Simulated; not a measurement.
**The lithium atom (doublet): density functionals in cc-pVTZ**

What do functionals of several rungs give for the lithium atom (doublet)?

Method: cc-pVTZ, all electrons in the functionals, frozen cores in the correlation of double hybrids and RPA; program: unnamed code, Gaussian basis.

The runs, in order: SPW92, PBE, BLYP, revPBE, r2SCAN, B97M-V, PBE0, B3LYP, r2SCANh, r2SCAN0, BHLYP, CAM-B3LYP, wB97X-V, wB97M-V, HSE06, B2PLYP, PBE-QIDH, RPA-PBE.

6 further runs of the same task are left out: 6 set aside as unsound or not needed.

### 1 The atom

A free atom, in its lowest state of this spin that the program finds.

1 atom, charge 0, spin multiplicity 2.

No dispersion term is added; B97M-V, wB97X-V, wB97M-V hold VV10 nonlocal correlation. B3LYP takes the VWN-RPA correlation. HSE06 is the plane-wave form.

### 2 SPW92 (unrestricted)

in.yaml

```yaml
crystal:
  periodic: [false, false, false]
  atoms:
    - {symbol: Li, position_ang: [0.000000, 0.000000, 0.000000]}
basis:
  gaussian: {orbitals: cc-pVTZ}
magnetization: {spin_polarized: true, initial_magnetization: 1}
hamiltonian: {xc: {name: SPW92}}
```

Started as:

```console
$ dft run in.yaml --threads 1 --pin off --events-out ev --progress --plain --max-ram 2393MiB
```

Standard output:

```text
Functional definition: SPW92
  name "SPW92"
  cite "Dirac, Proc. Camb. Phil. Soc. 26, 376 (1930) doi:10.1017/S0305004100016108"
  cite "Slater, Phys. Rev. 81, 385 (1951) doi:10.1103/PhysRev.81.385"
  cite "Perdew & Wang, Phys. Rev. B 45, 13244 (1992) doi:10.1103/PhysRevB.45.13244"
  exchange = slater_x
  correlation = pw_c
128 factors; their error is unknown
mean field evaluation 1: about -199.8013 eV, gradient 8.1e-1 eV
mean field evaluation 2: about -199.8025 eV, gradient 1.9e-1 eV
mean field evaluation 4: about -199.8004 eV, gradient 8.6e-3 eV
mean field evaluation 8: about -198.1897 eV, gradient 9.1e-1 eV
mean field -199.80035354 eV, -7.3425275629 hartree, gradient 1.8e-5 eV, S^2 0.750002; 0 other end points of the search recorded, 0 dependent functions left out
reference -199.80037950 eV, -7.3425285169 hartree; 2, 1 occupied and 28, 29 virtual orbitals, 128 factors
Total energy: -199.80037950 eV, -7.3425285169 hartree
```

Wall time 0.33 s (1 thread of AMD EPYC 7R43, shared host).

From the report: ⟨S²⟩ of the determinant 0.750 (pure doublet: 0.75).

### 3 PBE (unrestricted)

Changes to in.yaml since step 2:

```diff
@@ -7,2 +7,3 @@
 magnetization: {spin_polarized: true, initial_magnetization: 1}
-hamiltonian: {xc: {name: SPW92}}
+hamiltonian: {xc: {name: PBE}}
+output: {orbitals: {seedname: orbitals}}
```

Launched as before.

Standard output:

```text
Functional definition: PBE
  name "PBE"
  cite "Perdew, Burke & Ernzerhof, Phys. Rev. Lett. 77, 3865 (1996) doi:10.1103/PhysRevLett.77.3865"
  parent pbe
  parameter kappa = 0.804
  parameter beta = 0.06672455060314922
  exchange = pbe_x(kappa = kappa, mu = beta*pi^2/3)
  correlation = pbe_c(beta = beta)
128 factors; their error is unknown
mean field evaluation 1: about -203.0246 eV, gradient 2.7e-1 eV
mean field evaluation 2: about -203.0250 eV, gradient 2.0e-2 eV
mean field evaluation 4: about -203.0227 eV, gradient 3.8e-3 eV
mean field evaluation 8: about -203.0227 eV, gradient 3.1e-6 eV
mean field -203.02273941 eV, -7.4609480595 hartree, gradient 3.1e-6 eV, S^2 0.750000; 0 other end points of the search recorded, 0 dependent functions left out
reference -203.02277332 eV, -7.4609493057 hartree; 2, 1 occupied and 28, 29 virtual orbitals, 128 factors
Total energy: -203.02277332 eV, -7.4609493057 hartree
```

Run time: 0.54 s. Hardware: 1 thread of AMD EPYC 7R43, shared host.

From the report: ⟨S²⟩ of the determinant 0.750 (pure doublet: 0.75).

### 4 BLYP (unrestricted)

Changes to in.yaml since step 3:

```diff
@@ -7,3 +7,2 @@
 magnetization: {spin_polarized: true, initial_magnetization: 1}
-hamiltonian: {xc: {name: PBE}}
-output: {orbitals: {seedname: orbitals}}
+hamiltonian: {xc: {name: BLYP}}
```

Same command.

Standard output:

```text
Functional definition: BLYP
  name "BLYP"
  cite "Becke, Phys. Rev. A 38, 3098 (1988) doi:10.1103/PhysRevA.38.3098"
  cite "Lee, Yang & Parr, Phys. Rev. B 37, 785 (1988) doi:10.1103/PhysRevB.37.785"
  parameter beta = 0.0042
  parameter a = 0.04918
  parameter b = 0.132
  parameter c = 0.2533
  parameter d = 0.349
  exchange = b88_x(beta = beta)
  correlation = lyp_c(a = a, b = b, c = c, d = d)
128 factors; their error is unknown
mean field evaluation 1: about -203.5731 eV, gradient 2.6e-1 eV
mean field evaluation 2: about -203.5734 eV, gradient 3.7e-2 eV
mean field evaluation 4: about -203.5711 eV, gradient 7.4e-3 eV
mean field evaluation 8: about -203.5711 eV, gradient 3.8e-6 eV
mean field -203.57109283 eV, -7.4810996759 hartree, gradient 3.8e-6 eV, S^2 0.750004; 0 other end points of the search recorded, 0 dependent functions left out
reference -203.57132163 eV, -7.4811080841 hartree; 2, 1 occupied and 28, 29 virtual orbitals, 128 factors
Total energy: -203.57132163 eV, -7.4811080841 hartree
```

Wall time 0.45 s (1 thread of AMD EPYC 7R43, shared host).

From the report: ⟨S²⟩ of the determinant 0.750 (pure doublet: 0.75).

### 5 revPBE (unrestricted)

Changes to in.yaml since step 4:

```diff
@@ -7,2 +7,2 @@
 magnetization: {spin_polarized: true, initial_magnetization: 1}
-hamiltonian: {xc: {name: BLYP}}
+hamiltonian: {xc: {name: revPBE}}
```

Launched as before.

Standard output:

```text
Functional definition: revPBE
  name "revPBE"
  cite "Zhang & Yang, Phys. Rev. Lett. 80, 890 (1998) doi:10.1103/PhysRevLett.80.890"
  cite "Perdew, Burke & Ernzerhof, Phys. Rev. Lett. 77, 3865 (1996) doi:10.1103/PhysRevLett.77.3865"
  parameter kappa = 1.245
  parameter beta = 0.06672455060314922
  exchange = pbe_x(kappa = kappa, mu = beta*pi^2/3)
  correlation = pbe_c(beta = beta)
128 factors; their error is unknown
mean field evaluation 1: about -203.6987 eV, gradient 2.9e-1 eV
mean field evaluation 2: about -203.6996 eV, gradient 2.3e-2 eV
mean field evaluation 4: about -203.6974 eV, gradient 1.4e-3 eV
mean field evaluation 8: about -203.6974 eV, gradient 1.3e-5 eV
mean field -203.69737707 eV, -7.4857405362 hartree, gradient 1.3e-5 eV, S^2 0.750001; 0 other end points of the search recorded, 0 dependent functions left out
reference -203.69741923 eV, -7.4857420858 hartree; 2, 1 occupied and 28, 29 virtual orbitals, 128 factors
Total energy: -203.69741923 eV, -7.4857420858 hartree
```

Wall time 0.52 s (1 thread of AMD EPYC 7R43, shared host).

From the report: ⟨S²⟩ of the determinant 0.750 (pure doublet: 0.75).

### 6 r2SCAN (unrestricted)

Changes to in.yaml since step 5:

```diff
@@ -7,2 +7,2 @@
 magnetization: {spin_polarized: true, initial_magnetization: 1}
-hamiltonian: {xc: {name: revPBE}}
+hamiltonian: {xc: {name: r2SCAN}}
```

Launched as before.

Standard output:

```text
Functional definition: r2SCAN
  name "r2SCAN"
  cite "Furness, Kaplan, Ning, Perdew & Sun, J. Phys. Chem. Lett. 11, 8208 (2020) doi:10.1021/acs.jpclett.0c02405"
  cite "Furness, Kaplan, Ning, Perdew & Sun, J. Phys. Chem. Lett. 11, 9248 (2020) doi:10.1021/acs.jpclett.0c03077"
  parent r2scan
  parameter k0 = 0.174
  parameter k1 = 0.065
  parameter a1 = 4.9479
  exchange = r2scan_x(k0 = k0, k1 = k1, a1 = a1)
  correlation = r2scan_c
128 factors; their error is unknown
mean field evaluation 1: about -203.5195 eV, gradient 3.1e-1 eV
mean field evaluation 2: about -203.5214 eV, gradient 4.7e-2 eV
mean field evaluation 4: about -203.5183 eV, gradient 6.6e-3 eV
mean field evaluation 8: about -203.5183 eV, gradient 1.0e-4 eV
mean field -203.51830031 eV, -7.4791595868 hartree, gradient 6.1e-6 eV, S^2 0.750015; 0 other end points of the search recorded, 0 dependent functions left out
reference -203.51832459 eV, -7.4791604792 hartree; 2, 1 occupied and 28, 29 virtual orbitals, 128 factors
Total energy: -203.51832459 eV, -7.4791604792 hartree
```

Run time: 1.4 s. Hardware: 1 thread of AMD EPYC 7R43, shared host.

From the report: ⟨S²⟩ of the determinant 0.750 (pure doublet: 0.75).

### 7 B97M-V (unrestricted)

Changes to in.yaml since step 6:

```diff
@@ -7,2 +7,2 @@
 magnetization: {spin_polarized: true, initial_magnetization: 1}
-hamiltonian: {xc: {name: r2SCAN}}
+hamiltonian: {xc: {name: B97M-V}}
```

Launched as before.

Standard output, cut to the lines that bear on the results:

```text
Functional definition: B97M-V
  name "B97M-V"
  cite "Mardirossian & Head-Gordon, J. Chem. Phys. 142, 074111 (2015) doi:10.1063/1.4907719"
  cite "Becke, J. Chem. Phys. 107, 8554 (1997) doi:10.1063/1.475007"
  cite "Vydrov & Van Voorhis, J. Chem. Phys. 133, 244103 (2010) doi:10.1063/1.3521275"
  # Of w^i u^j: cxij and so on, Table III.
[...]
  gx(w, u) = cx00 + cx01*u + cx02*u^2 + (cx10 + cx11*u)*w
  gss(w, u) = css00 + css02*u^2 + css10*w + (css32*w^3 + css42*w^4)*u^2
  gos(w, u) = cos00 + cos01*u + cos03*u^3 + cos10*w + cos32*w^3*u^2
[...]
      + integral(e_c_pw_mod_opposite_spin*gos(b97_w_opposite, b97_u_opposite)) + vv10(b, c)
128 factors; their error is unknown
[...]
mean field -204.27516068 eV, -7.5069736922 hartree, gradient 4.6e-5 eV, S^2 0.750075; 2 other end points of the search recorded, 0 dependent functions left out
reference -204.27520879 eV, -7.5069754602 hartree; 2, 1 occupied and 28, 29 virtual orbitals, 128 factors
Total energy: -204.27520879 eV, -7.5069754602 hartree
```

It took 3.8 s on 1 thread of AMD EPYC 7R43, shared host.

From the report: ⟨S²⟩ of the determinant 0.750 (pure doublet: 0.75).

### 8 PBE0 (unrestricted)

Changes to in.yaml since step 7:

```diff
@@ -7,2 +7,3 @@
 magnetization: {spin_polarized: true, initial_magnetization: 1}
-hamiltonian: {xc: {name: B97M-V}}
+hamiltonian: {xc: {name: PBE0}}
+output: {orbitals: {seedname: orbitals}}
```

Same command.

Standard output:

```text
Functional definition: PBE0
  name "PBE0"
  cite "Adamo & Barone, J. Chem. Phys. 110, 6158 (1999) doi:10.1063/1.478522"
  cite "Perdew, Burke & Ernzerhof, Phys. Rev. Lett. 77, 3865 (1996) doi:10.1103/PhysRevLett.77.3865"
  parent pbe
  parameter a = 0.25
  parameter kappa = 0.804
  parameter beta = 0.06672455060314922
  exchange = (1 - a)*pbe_x(kappa = kappa, mu = beta*pi^2/3) + a*exact_x
  correlation = pbe_c(beta = beta)
128 factors; their error is unknown
mean field evaluation 1: about -203.1719 eV, gradient 3.7e-1 eV
mean field evaluation 2: about -203.1779 eV, gradient 8.9e-2 eV
mean field evaluation 4: about -203.1762 eV, gradient 5.3e-3 eV
mean field evaluation 8: about -203.1762 eV, gradient 1.7e-5 eV
mean field -203.17622207 eV, -7.4665884432 hartree, gradient 1.7e-5 eV, S^2 0.750001; 0 other end points of the search recorded, 0 dependent functions left out
reference -203.17624751 eV, -7.4665893781 hartree; 2, 1 occupied and 28, 29 virtual orbitals, 128 factors
Total energy: -203.17624751 eV, -7.4665893781 hartree
```

It took 0.58 s on 1 thread of AMD EPYC 7R43, shared host.

From the report: ⟨S²⟩ of the determinant 0.750 (pure doublet: 0.75).

### 9 B3LYP (unrestricted)

Changes to in.yaml since step 8:

```diff
@@ -7,3 +7,2 @@
 magnetization: {spin_polarized: true, initial_magnetization: 1}
-hamiltonian: {xc: {name: PBE0}}
-output: {orbitals: {seedname: orbitals}}
+hamiltonian: {xc: {name: B3LYP}}
```

Launched as before.

Standard output:

```text
Functional definition: B3LYP
  name "B3LYP"
  cite "Stephens, Devlin, Chabalowski & Frisch, J. Phys. Chem. 98, 11623 (1994) doi:10.1021/j100096a001"
  cite "Becke, Phys. Rev. A 38, 3098 (1988) doi:10.1103/PhysRevA.38.3098"
  cite "Lee, Yang & Parr, Phys. Rev. B 37, 785 (1988) doi:10.1103/PhysRevB.37.785"
  cite "Vosko, Wilk & Nusair, Can. J. Phys. 58, 1200 (1980) doi:10.1139/p80-159"
  parameter a0 = 0.2
  parameter ax = 0.72
  parameter ac = 0.81
  exchange = (1 - a0 - ax)*slater_x + ax*b88_x + a0*exact_x
  correlation = (1 - ac)*vwn_rpa_c + ac*lyp_c
128 factors; their error is unknown
mean field evaluation 1: about -203.8669 eV, gradient 3.1e-1 eV
mean field evaluation 2: about -203.8700 eV, gradient 5.7e-2 eV
mean field evaluation 4: about -203.8680 eV, gradient 2.5e-3 eV
mean field evaluation 8: about -203.8680 eV, gradient 6.4e-6 eV
mean field -203.86796078 eV, -7.4920093719 hartree, gradient 6.4e-6 eV, S^2 0.750007; 0 other end points of the search recorded, 0 dependent functions left out
reference -203.86813396 eV, -7.4920157363 hartree; 2, 1 occupied and 28, 29 virtual orbitals, 128 factors
Total energy: -203.86813396 eV, -7.4920157363 hartree
```

It took 0.67 s on 1 thread of AMD EPYC 7R43, shared host.

From the report: ⟨S²⟩ of the determinant 0.750 (pure doublet: 0.75).

### 10 r2SCANh (unrestricted)

Changes to in.yaml since step 9:

```diff
@@ -7,2 +7,2 @@
 magnetization: {spin_polarized: true, initial_magnetization: 1}
-hamiltonian: {xc: {name: B3LYP}}
+hamiltonian: {xc: {name: r2SCANh}}
```

Same command.

Standard output:

```text
Functional definition: r2SCANh
  name "r2SCANh"
  cite "Bursch, Neugebauer, Ehlert & Grimme, J. Chem. Phys. 156, 134105 (2022) doi:10.1063/5.0086040"
  cite "Furness, Kaplan, Ning, Perdew & Sun, J. Phys. Chem. Lett. 11, 8208 (2020) doi:10.1021/acs.jpclett.0c02405"
  cite "Furness, Kaplan, Ning, Perdew & Sun, J. Phys. Chem. Lett. 11, 9248 (2020) doi:10.1021/acs.jpclett.0c03077"
  parent r2scan
  parameter a = 0.1
  parameter k0 = 0.174
  parameter k1 = 0.065
  parameter a1 = 4.9479
  exchange = (1 - a)*r2scan_x(k0 = k0, k1 = k1, a1 = a1) + a*exact_x
  correlation = r2scan_c
128 factors; their error is unknown
mean field evaluation 1: about -203.5151 eV, gradient 3.5e-1 eV
mean field evaluation 2: about -203.5185 eV, gradient 6.7e-2 eV
mean field evaluation 4: about -203.5156 eV, gradient 5.8e-3 eV
mean field evaluation 8: about -203.5156 eV, gradient 2.0e-5 eV
mean field -203.51557506 eV, -7.4790594358 hartree, gradient 2.0e-5 eV, S^2 0.750015; 0 other end points of the search recorded, 0 dependent functions left out
reference -203.51559509 eV, -7.4790601717 hartree; 2, 1 occupied and 28, 29 virtual orbitals, 128 factors
Total energy: -203.51559509 eV, -7.4790601717 hartree
```

Wall time 1.2 s (1 thread of AMD EPYC 7R43, shared host).

From the report: ⟨S²⟩ of the determinant 0.750 (pure doublet: 0.75).

(Continued in part 2 of 2.)
